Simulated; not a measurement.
# P2H4 (triplet): PBE, r2SCAN, PBE0, B3LYP over vertical spin and charge gaps and displaced geometries, cc-pVDZ

How well do these functionals follow the top wave-function level for P2H4 (triplet) over vertical spin and charge gaps and displaced geometries?

The runs use an electronic-structure code, Gaussian basis; cc-pVDZ, all electrons in the functionals.

The runs, in order: PBE, r2SCAN, PBE0, B3LYP, at charge 0, triplet; charge 0, singlet; charge 0, quintet; charge 1, doublet; charge 1, quartet; displaced geometry v1; displaced geometry v2.

27 further runs of the same task are left out: 4 for a known fault of the program, 6 that didn't finish, 17 set aside as unsound or not needed.

**1. What is computed**

The geometry is a PBE0/def2-TZVP stationary point (not a proven minimum).

6 atoms, charge 0, spin multiplicity 3.

Atoms are counted from 1 here; the program's logs count them from 0.

Bond lengths: P1–H3 1.432 Å, P1–H4 1.419 Å, P2–H5 1.423 Å, P2–H6 1.423 Å. Angles: H3–P1–H4 92.7°, H5–P2–H6 91.9°.

No dispersion term is added. B3LYP takes the VWN-RPA correlation.

The geometry shown and the zero of energy belong to the point charge 0, triplet. The yardstick, UCCSDT(Q), and other wave-function levels (R restricted, U unrestricted, valence and pair active spaces) come from earlier runs.

**2. PBE, charge 0, triplet**

in.yaml

```yaml
crystal:
  periodic: [false, false, false]
  atoms:
    - {symbol: P, position_ang: [0.000410, 0.075491, 1.482258]}
    - {symbol: P, position_ang: [-0.001097, -0.100946, -1.530751]}
    - {symbol: H, position_ang: [0.001413, 0.336220, 2.890757]}
    - {symbol: H, position_ang: [-0.002702, -1.330867, 1.673933]}
    - {symbol: H, position_ang: [1.033146, 0.875712, -1.536829]}
    - {symbol: H, position_ang: [-1.010723, 0.901145, -1.537658]}
basis:
  gaussian: {orbitals: cc-pVDZ}
magnetization: {spin_polarized: true, initial_magnetization: 2}
hamiltonian: {xc: {name: PBE}}
output: {orbitals: {seedname: orbitals}}
```

Run with:

```
> dft run in.yaml --threads 1 --pin off --events-out ev --progress --plain --max-ram 2393MiB
```

The program printed:

```text
Functional definition: PBE
  name "PBE"
  cite "Perdew, Burke & Ernzerhof, Phys. Rev. Lett. 77, 3865 (1996) doi:10.1103/PhysRevLett.77.3865"
  parent pbe
  parameter kappa = 0.804
  parameter beta = 0.06672455060314922
  exchange = pbe_x(kappa = kappa, mu = beta*pi^2/3)
  correlation = pbe_c(beta = beta)
756 factors; their error is unknown
mean field evaluation 1: about -18630.2289 eV, gradient 9.4e0 eV
mean field evaluation 2: about -18630.7263 eV, gradient 5.9e0 eV
mean field evaluation 4: about -18630.9912 eV, gradient 6.5e-1 eV
mean field evaluation 8: about -18630.9712 eV, gradient 7.2e-3 eV
mean field -18630.97119985 eV, -684.6755630688 hartree, gradient 1.2e-5 eV, S^2 2.007029; 0 other end points of the search recorded, 0 dependent functions left out
reference -18630.97123069 eV, -684.6755642022 hartree; 18, 16 occupied and 38, 40 virtual orbitals, 756 factors
Total energy: -18630.97123069 eV, -684.6755642022 hartree
```

Run time: 2.5 s. Hardware: 1 thread of Intel Xeon at 2.50GHz, shared host.

From the report: ⟨S²⟩ of the determinant 2.007 (pure triplet: 2.00).

**3. PBE, charge 0, singlet**

in.yaml: that of step 2 with these lines changed.

```diff
@@ -11,3 +11,3 @@
   gaussian: {orbitals: cc-pVDZ}
-magnetization: {spin_polarized: true, initial_magnetization: 2}
+magnetization: {spin_polarized: true, initial_magnetization: 0}
 hamiltonian: {xc: {name: PBE}}
```

Launched as before.

The program printed (excerpt; [...] marks lines left out):

```text
Functional definition: PBE
  name "PBE"
  cite "Perdew, Burke & Ernzerhof, Phys. Rev. Lett. 77, 3865 (1996) doi:10.1103/PhysRevLett.77.3865"
  parent pbe
[...]
756 factors; their error is unknown
[...]
mean field -18630.89243644 eV, -684.6726685669 hartree, gradient 9.1e-6 eV, S^2 1.008137; 5 other end points of the search recorded, 0 dependent functions left out
reference -18630.89246727 eV, -684.6726696996 hartree; 17, 17 occupied and 39, 39 virtual orbitals, 756 factors
Total energy: -18630.89246727 eV, -684.6726696996 hartree
```

Wall time 8.5 s (1 thread of Intel Xeon at 2.50GHz, shared host).

From the report: ⟨S²⟩ of the determinant 1.008 (pure singlet: 0.00). The determinant is far from a pure spin state, so its energy mixes those of several spin states (harmless only where they are near-degenerate, as at dissociation).

From charge 0, triplet: +0.079 eV.

**4. PBE, charge 0, quintet**

in.yaml: that of step 3 with these lines changed.

```diff
@@ -11,3 +11,3 @@
   gaussian: {orbitals: cc-pVDZ}
-magnetization: {spin_polarized: true, initial_magnetization: 0}
+magnetization: {spin_polarized: true, initial_magnetization: 4}
 hamiltonian: {xc: {name: PBE}}
```

The command is unchanged.

The program printed (excerpt; [...] marks lines left out):

```text
Functional definition: PBE
  name "PBE"
  cite "Perdew, Burke & Ernzerhof, Phys. Rev. Lett. 77, 3865 (1996) doi:10.1103/PhysRevLett.77.3865"
  parent pbe
[...]
756 factors; their error is unknown
[...]
mean field -18624.74971439 eV, -684.4469276949 hartree, gradient 1.8e-5 eV, S^2 6.006659; 6 other end points of the search recorded, 0 dependent functions left out
reference -18624.74974883 eV, -684.4469289606 hartree; 19, 15 occupied and 37, 41 virtual orbitals, 756 factors
Total energy: -18624.74974883 eV, -684.4469289606 hartree
```

Wall time 11 s (1 thread of Intel Xeon at 2.50GHz, shared host).

From the report: ⟨S²⟩ of the determinant 6.007 (pure quintet: 6.00).

From charge 0, triplet: +6.221 eV.

**5. PBE, charge 1, doublet**

in.yaml: that of step 4 with these lines changed.

```diff
@@ -11,3 +11,4 @@
   gaussian: {orbitals: cc-pVDZ}
-magnetization: {spin_polarized: true, initial_magnetization: 4}
+total_charge: 1
+magnetization: {spin_polarized: true, initial_magnetization: 1}
 hamiltonian: {xc: {name: PBE}}
```

Launched as before.

The program printed (excerpt; [...] marks lines left out):

```text
Functional definition: PBE
  name "PBE"
  cite "Perdew, Burke & Ernzerhof, Phys. Rev. Lett. 77, 3865 (1996) doi:10.1103/PhysRevLett.77.3865"
  parent pbe
[...]
756 factors; their error is unknown
[...]
mean field -18622.79681859 eV, -684.3751600981 hartree, gradient 4.2e-5 eV, S^2 0.769471; 5 other end points of the search recorded, 0 dependent functions left out
reference -18622.79684987 eV, -684.3751612476 hartree; 17, 16 occupied and 39, 40 virtual orbitals, 756 factors
Total energy: -18622.79684987 eV, -684.3751612476 hartree
```

It took 4.9 s on 1 thread of Intel Xeon at 2.50GHz, shared host.

From the report: ⟨S²⟩ of the determinant 0.769 (pure doublet: 0.75).

From charge 0, triplet: +8.174 eV.

**6. PBE, charge 1, quartet**

in.yaml: that of step 5 with these lines changed.

```diff
@@ -12,3 +12,3 @@
 total_charge: 1
-magnetization: {spin_polarized: true, initial_magnetization: 1}
+magnetization: {spin_polarized: true, initial_magnetization: 3}
 hamiltonian: {xc: {name: PBE}}
```

Same command.

The program printed (excerpt; [...] marks lines left out):

```text
Functional definition: PBE
  name "PBE"
  cite "Perdew, Burke & Ernzerhof, Phys. Rev. Lett. 77, 3865 (1996) doi:10.1103/PhysRevLett.77.3865"
  parent pbe
[...]
756 factors; their error is unknown
[...]
mean field -18621.02025461 eV, -684.3098725762 hartree, gradient 1.1e-5 eV, S^2 3.756536; 2 other end points of the search recorded, 0 dependent functions left out
reference -18621.02028743 eV, -684.3098737821 hartree; 18, 15 occupied and 38, 41 virtual orbitals, 756 factors
Total energy: -18621.02028743 eV, -684.3098737821 hartree
```

Run time: 6.5 s. Hardware: 1 thread of Intel Xeon at 2.50GHz, shared host.

From the report: ⟨S²⟩ of the determinant 3.757 (pure quartet: 3.75).

From charge 0, triplet: +9.951 eV.

**7. PBE, displaced geometry v1**

in.yaml

```yaml
crystal:
  periodic: [false, false, false]
  atoms:
    - {symbol: P, position_ang: [0.002953, 0.083015, 1.490418]}
    - {symbol: P, position_ang: [0.000613, -0.109565, -1.533744]}
    - {symbol: H, position_ang: [0.051087, 0.386911, 2.845151]}
    - {symbol: H, position_ang: [-0.055805, -1.342990, 1.658129]}
    - {symbol: H, position_ang: [0.937658, 0.879768, -1.604122]}
    - {symbol: H, position_ang: [-1.042500, 0.892183, -1.567767]}
basis:
  gaussian: {orbitals: cc-pVDZ}
magnetization: {spin_polarized: true, initial_magnetization: 2}
hamiltonian: {xc: {name: PBE}}
output: {orbitals: {seedname: orbitals}}
```

Same command.

The program printed (excerpt; [...] marks lines left out):

```text
Functional definition: PBE
  name "PBE"
  cite "Perdew, Burke & Ernzerhof, Phys. Rev. Lett. 77, 3865 (1996) doi:10.1103/PhysRevLett.77.3865"
  parent pbe
[...]
756 factors; their error is unknown
[...]
mean field -18630.85667883 eV, -684.6713544988 hartree, gradient 1.5e-5 eV, S^2 2.007076; 0 other end points of the search recorded, 0 dependent functions left out
reference -18630.85670968 eV, -684.6713556324 hartree; 18, 16 occupied and 38, 40 virtual orbitals, 756 factors
Total energy: -18630.85670968 eV, -684.6713556324 hartree
```

It took 2.9 s on 1 thread of Intel Xeon at 2.50GHz, shared host.

From the report: ⟨S²⟩ of the determinant 2.007 (pure triplet: 2.00).

From charge 0, triplet: +0.115 eV.

**8. PBE, displaced geometry v2**

in.yaml

```yaml
crystal:
  periodic: [false, false, false]
  atoms:
    - {symbol: P, position_ang: [0.080502, 0.075838, 1.478625]}
    - {symbol: P, position_ang: [-0.085879, -0.092225, -1.522790]}
    - {symbol: H, position_ang: [-0.006749, 0.312517, 2.890538]}
    - {symbol: H, position_ang: [0.072245, -1.409840, 1.691928]}
    - {symbol: H, position_ang: [1.005034, 0.777606, -1.621717]}
    - {symbol: H, position_ang: [-0.905305, 0.823302, -1.603580]}
basis:
  gaussian: {orbitals: cc-pVDZ}
magnetization: {spin_polarized: true, initial_magnetization: 2}
hamiltonian: {xc: {name: PBE}}
output: {orbitals: {seedname: orbitals}}
```

The command is unchanged.

The program printed (excerpt; [...] marks lines left out):

```text
Functional definition: PBE
  name "PBE"
  cite "Perdew, Burke & Ernzerhof, Phys. Rev. Lett. 77, 3865 (1996) doi:10.1103/PhysRevLett.77.3865"
  parent pbe
[...]
756 factors; their error is unknown
[...]
mean field -18630.27294279 eV, -684.6499025948 hartree, gradient 3.4e-5 eV, S^2 2.007197; 0 other end points of the search recorded, 0 dependent functions left out
reference -18630.27297336 eV, -684.6499037184 hartree; 18, 16 occupied and 38, 40 virtual orbitals, 756 factors
Total energy: -18630.27297336 eV, -684.6499037184 hartree
```

It took 2.8 s on 1 thread of Intel Xeon at 2.50GHz, shared host.

From the report: ⟨S²⟩ of the determinant 2.007 (pure triplet: 2.00).

From charge 0, triplet: +0.698 eV.

**9. r2SCAN, charge 0, triplet**

in.yaml

```yaml
crystal:
  periodic: [false, false, false]
  atoms:
    - {symbol: P, position_ang: [0.000410, 0.075491, 1.482258]}
    - {symbol: P, position_ang: [-0.001097, -0.100946, -1.530751]}
    - {symbol: H, position_ang: [0.001413, 0.336220, 2.890757]}
    - {symbol: H, position_ang: [-0.002702, -1.330867, 1.673933]}
    - {symbol: H, position_ang: [1.033146, 0.875712, -1.536829]}
    - {symbol: H, position_ang: [-1.010723, 0.901145, -1.537658]}
basis:
  gaussian: {orbitals: cc-pVDZ}
magnetization: {spin_polarized: true, initial_magnetization: 2}
hamiltonian: {xc: {name: r2SCAN}}
output: {forces: true}
```

Same command.

The program printed:

```text
Functional definition: r2SCAN
  name "r2SCAN"
  cite "Furness, Kaplan, Ning, Perdew & Sun, J. Phys. Chem. Lett. 11, 8208 (2020) doi:10.1021/acs.jpclett.0c02405"
  cite "Furness, Kaplan, Ning, Perdew & Sun, J. Phys. Chem. Lett. 11, 9248 (2020) doi:10.1021/acs.jpclett.0c03077"
  parent r2scan
  parameter k0 = 0.174
  parameter k1 = 0.065
  parameter a1 = 4.9479
  exchange = r2scan_x(k0 = k0, k1 = k1, a1 = a1)
  correlation = r2scan_c
756 factors; their error is unknown
mean field evaluation 1: about -18637.9348 eV, gradient 7.9e0 eV
mean field evaluation 2: about -18638.3486 eV, gradient 4.4e0 eV
mean field evaluation 4: about -18638.4972 eV, gradient 5.9e-1 eV
mean field evaluation 8: about -18638.4762 eV, gradient 1.1e-2 eV
mean field evaluation 16: about -18638.4762 eV, gradient 2.8e-5 eV
mean field -18638.47619420 eV, -684.9513665239 hartree, gradient 2.8e-5 eV, S^2 2.014288; 0 other end points of the search recorded, 0 dependent functions left out
the calculation of the forces begins
reference -18638.47620381 eV, -684.9513668772 hartree; 18, 16 occupied and 38, 40 virtual orbitals, 756 factors
Total energy: -18638.47620381 eV, -684.9513668772 hartree
Atom 0 at     0.000410     0.075491     1.482258 Å, force     0.000440     0.239253    -0.298563 eV/Å
Atom 1 at    -0.001097    -0.100946    -1.530751 Å, force    -0.005987    -0.437695    -0.042474 eV/Å
Atom 2 at     0.001413     0.336220     2.890757 Å, force     0.000218     0.052115     0.317447 eV/Å
Atom 3 at    -0.002702    -1.330867     1.673933 Å, force    -0.000671    -0.290456     0.041364 eV/Å
Atom 4 at     1.033146     0.875712    -1.536829 Å, force     0.205386     0.216167    -0.008786 eV/Å
Atom 5 at    -1.010723     0.901145    -1.537658 Å, force    -0.199386     0.220617    -0.008988 eV/Å
Dipole moment:     0.001713     0.067852     0.248262 e Å
```

It took 6 s on 1 thread of Intel Xeon at 2.50GHz, shared host.

From the report: ⟨S²⟩ of the determinant 2.014 (pure triplet: 2.00).

**10. r2SCAN, charge 0, singlet**

in.yaml: that of step 9 with these lines changed.

```diff
@@ -11,3 +11,3 @@
   gaussian: {orbitals: cc-pVDZ}
-magnetization: {spin_polarized: true, initial_magnetization: 2}
+magnetization: {spin_polarized: true, initial_magnetization: 0}
 hamiltonian: {xc: {name: r2SCAN}}
```

Launched as before.

The program printed (excerpt; [...] marks lines left out):

```text
Functional definition: r2SCAN
  name "r2SCAN"
  cite "Furness, Kaplan, Ning, Perdew & Sun, J. Phys. Chem. Lett. 11, 8208 (2020) doi:10.1021/acs.jpclett.0c02405"
  cite "Furness, Kaplan, Ning, Perdew & Sun, J. Phys. Chem. Lett. 11, 9248 (2020) doi:10.1021/acs.jpclett.0c03077"
  parent r2scan
[...]
756 factors; their error is unknown
[...]
Atom 2 at     0.001413     0.336220     2.890757 Å, force    -0.000216     0.017674     0.362316 eV/Å
Atom 3 at    -0.002702    -1.330867     1.673933 Å, force    -0.000766    -0.284584     0.039353 eV/Å
Atom 4 at     1.033146     0.875712    -1.536829 Å, force     0.203179     0.213657     0.000719 eV/Å
Atom 5 at    -1.010723     0.901145    -1.537658 Å, force    -0.197251     0.217971     0.000455 eV/Å
Dipole moment:     0.001679     0.065448     0.214582 e Å
```

Wall time 16 s (1 thread of Intel Xeon at 2.50GHz, shared host).

From the report: ⟨S²⟩ of the determinant 1.015 (pure singlet: 0.00). The determinant is far from a pure spin state, so its energy mixes those of several spin states (harmless only where they are near-degenerate, as at dissociation).

From charge 0, triplet: +0.090 eV.

**11. r2SCAN, charge 0, quintet**

in.yaml: that of step 10 with these lines changed.

```diff
@@ -11,4 +11,3 @@
   gaussian: {orbitals: cc-pVDZ}
-magnetization: {spin_polarized: true, initial_magnetization: 0}
+magnetization: {spin_polarized: true, initial_magnetization: 4}
 hamiltonian: {xc: {name: r2SCAN}}
-output: {forces: true}
```

Same command.

The program printed (excerpt; [...] marks lines left out):

```text
Functional definition: r2SCAN
  name "r2SCAN"
  cite "Furness, Kaplan, Ning, Perdew & Sun, J. Phys. Chem. Lett. 11, 8208 (2020) doi:10.1021/acs.jpclett.0c02405"
  cite "Furness, Kaplan, Ning, Perdew & Sun, J. Phys. Chem. Lett. 11, 9248 (2020) doi:10.1021/acs.jpclett.0c03077"
  parent r2scan
[...]
756 factors; their error is unknown
[...]
mean field -18632.31997403 eV, -684.7251296054 hartree, gradient 4.1e-5 eV, S^2 6.013301; 3 other end points of the search recorded, 0 dependent functions left out
reference -18632.31998462 eV, -684.7251299947 hartree; 19, 15 occupied and 37, 41 virtual orbitals, 756 factors
Total energy: -18632.31998462 eV, -684.7251299947 hartree
```

It took 9 s on 1 thread of Intel Xeon at 2.50GHz, shared host.

From the report: ⟨S²⟩ of the determinant 6.013 (pure quintet: 6.00).

From charge 0, triplet: +6.156 eV.

**12. r2SCAN, charge 1, doublet**

in.yaml: that of step 11 with these lines changed.

```diff
@@ -11,3 +11,4 @@
   gaussian: {orbitals: cc-pVDZ}
-magnetization: {spin_polarized: true, initial_magnetization: 4}
+total_charge: 1
+magnetization: {spin_polarized: true, initial_magnetization: 1}
 hamiltonian: {xc: {name: r2SCAN}}
```

Launched as before.

The program printed (excerpt; [...] marks lines left out):

```text
Functional definition: r2SCAN
  name "r2SCAN"
  cite "Furness, Kaplan, Ning, Perdew & Sun, J. Phys. Chem. Lett. 11, 8208 (2020) doi:10.1021/acs.jpclett.0c02405"
  cite "Furness, Kaplan, Ning, Perdew & Sun, J. Phys. Chem. Lett. 11, 9248 (2020) doi:10.1021/acs.jpclett.0c03077"
  parent r2scan
[...]
756 factors; their error is unknown
[...]
mean field -18630.07580172 eV, -684.6426577944 hartree, gradient 1.4e-5 eV, S^2 0.802681; 5 other end points of the search recorded, 0 dependent functions left out
reference -18630.07581128 eV, -684.6426581456 hartree; 17, 16 occupied and 39, 40 virtual orbitals, 756 factors
Total energy: -18630.07581128 eV, -684.6426581456 hartree
```

Wall time 10 s (1 thread of Intel Xeon at 2.50GHz, shared host).

From the report: ⟨S²⟩ of the determinant 0.803 (pure doublet: 0.75).

From charge 0, triplet: +8.400 eV.

**13. r2SCAN, charge 1, quartet**

in.yaml: that of step 12 with these lines changed.

```diff
@@ -12,3 +12,4 @@
 total_charge: 1
-magnetization: {spin_polarized: true, initial_magnetization: 1}
+magnetization: {spin_polarized: true, initial_magnetization: 3}
 hamiltonian: {xc: {name: r2SCAN}}
+output: {forces: true}
```

Launched as before.

The program printed:

```text
Functional definition: r2SCAN
  name "r2SCAN"
  cite "Furness, Kaplan, Ning, Perdew & Sun, J. Phys. Chem. Lett. 11, 8208 (2020) doi:10.1021/acs.jpclett.0c02405"
  cite "Furness, Kaplan, Ning, Perdew & Sun, J. Phys. Chem. Lett. 11, 9248 (2020) doi:10.1021/acs.jpclett.0c03077"
  parent r2scan
  parameter k0 = 0.174
  parameter k1 = 0.065
  parameter a1 = 4.9479
  exchange = r2scan_x(k0 = k0, k1 = k1, a1 = a1)
  correlation = r2scan_c
756 factors; their error is unknown
mean field evaluation 1: about -18626.9573 eV, gradient 1.3e1 eV
mean field evaluation 2: about -18624.3152 eV, gradient 1.9e1 eV
mean field evaluation 4: about -18628.4342 eV, gradient 1.8e0 eV
mean field evaluation 8: about -18628.4662 eV, gradient 1.7e-1 eV
mean field evaluation 16: about -18628.4414 eV, gradient 3.9e-4 eV
mean field -18628.44144856 eV, -684.5825964236 hartree, gradient 1.4e-5 eV, S^2 3.764300; 3 other end points of the search recorded, 0 dependent functions left out
the calculation of the forces begins
reference -18628.44145839 eV, -684.5825967845 hartree; 18, 15 occupied and 38, 41 virtual orbitals, 756 factors
Total energy: -18628.44145839 eV, -684.5825967845 hartree
Atom 0 at     0.000410     0.075491     1.482258 Å, force    -0.007958    -0.963266     0.421751 eV/Å
Atom 1 at    -0.001097    -0.100946    -1.530751 Å, force     0.018969     1.707591     0.964974 eV/Å
Atom 2 at     0.001413     0.336220     2.890757 Å, force     0.002565     0.689826     0.048754 eV/Å
Atom 3 at    -0.002702    -1.330867     1.673933 Å, force     0.000165    -0.224771    -0.342350 eV/Å
Atom 4 at     1.033146     0.875712    -1.536829 Å, force     0.716230    -0.613608    -0.546209 eV/Å
Atom 5 at    -1.010723     0.901145    -1.537658 Å, force    -0.729971    -0.595772    -0.546921 eV/Å
Dipole moment:     0.001388     0.041099    -0.126803 e Å
```

It took 8.5 s on 1 thread of Intel Xeon at 2.50GHz, shared host.

From the report: ⟨S²⟩ of the determinant 3.764 (pure quartet: 3.75).

From charge 0, triplet: +10.035 eV.

**14. r2SCAN, displaced geometry v1**

in.yaml

```yaml
crystal:
  periodic: [false, false, false]
  atoms:
    - {symbol: P, position_ang: [0.002953, 0.083015, 1.490418]}
    - {symbol: P, position_ang: [0.000613, -0.109565, -1.533744]}
    - {symbol: H, position_ang: [0.051087, 0.386911, 2.845151]}
    - {symbol: H, position_ang: [-0.055805, -1.342990, 1.658129]}
    - {symbol: H, position_ang: [0.937658, 0.879768, -1.604122]}
    - {symbol: H, position_ang: [-1.042500, 0.892183, -1.567767]}
basis:
  gaussian: {orbitals: cc-pVDZ}
magnetization: {spin_polarized: true, initial_magnetization: 2}
hamiltonian: {xc: {name: r2SCAN}}
```

Same command.

The program printed (excerpt; [...] marks lines left out):

```text
Functional definition: r2SCAN
  name "r2SCAN"
  cite "Furness, Kaplan, Ning, Perdew & Sun, J. Phys. Chem. Lett. 11, 8208 (2020) doi:10.1021/acs.jpclett.0c02405"
  cite "Furness, Kaplan, Ning, Perdew & Sun, J. Phys. Chem. Lett. 11, 9248 (2020) doi:10.1021/acs.jpclett.0c03077"
  parent r2scan
[...]
756 factors; their error is unknown
[...]
mean field -18638.37653346 eV, -684.9477040591 hartree, gradient 3.0e-5 eV, S^2 2.014292; 0 other end points of the search recorded, 0 dependent functions left out
reference -18638.37654306 eV, -684.9477044122 hartree; 18, 16 occupied and 38, 40 virtual orbitals, 756 factors
Total energy: -18638.37654306 eV, -684.9477044122 hartree
```

Wall time 6 s (1 thread of Intel Xeon at 2.50GHz, shared host).

From the report: ⟨S²⟩ of the determinant 2.014 (pure triplet: 2.00).

From charge 0, triplet: +0.100 eV.

**15. r2SCAN, displaced geometry v2**

in.yaml

```yaml
crystal:
  periodic: [false, false, false]
  atoms:
    - {symbol: P, position_ang: [0.080502, 0.075838, 1.478625]}
    - {symbol: P, position_ang: [-0.085879, -0.092225, -1.522790]}
    - {symbol: H, position_ang: [-0.006749, 0.312517, 2.890538]}
    - {symbol: H, position_ang: [0.072245, -1.409840, 1.691928]}
    - {symbol: H, position_ang: [1.005034, 0.777606, -1.621717]}
    - {symbol: H, position_ang: [-0.905305, 0.823302, -1.603580]}
basis:
  gaussian: {orbitals: cc-pVDZ}
magnetization: {spin_polarized: true, initial_magnetization: 2}
hamiltonian: {xc: {name: r2SCAN}}
```

Launched as before.

The program printed (excerpt; [...] marks lines left out):

```text
Functional definition: r2SCAN
  name "r2SCAN"
  cite "Furness, Kaplan, Ning, Perdew & Sun, J. Phys. Chem. Lett. 11, 8208 (2020) doi:10.1021/acs.jpclett.0c02405"
  cite "Furness, Kaplan, Ning, Perdew & Sun, J. Phys. Chem. Lett. 11, 9248 (2020) doi:10.1021/acs.jpclett.0c03077"
  parent r2scan
[...]
756 factors; their error is unknown
[...]
mean field -18637.80792919 eV, -684.9268082376 hartree, gradient 5.7e-5 eV, S^2 2.014509; 0 other end points of the search recorded, 0 dependent functions left out
reference -18637.80793876 eV, -684.9268085895 hartree; 18, 16 occupied and 38, 40 virtual orbitals, 756 factors
Total energy: -18637.80793876 eV, -684.9268085895 hartree
```

Wall time 6 s (1 thread of Intel Xeon at 2.50GHz, shared host).

From the report: ⟨S²⟩ of the determinant 2.015 (pure triplet: 2.00).

From charge 0, triplet: +0.668 eV.

(Part 1 of 3 ends here.)
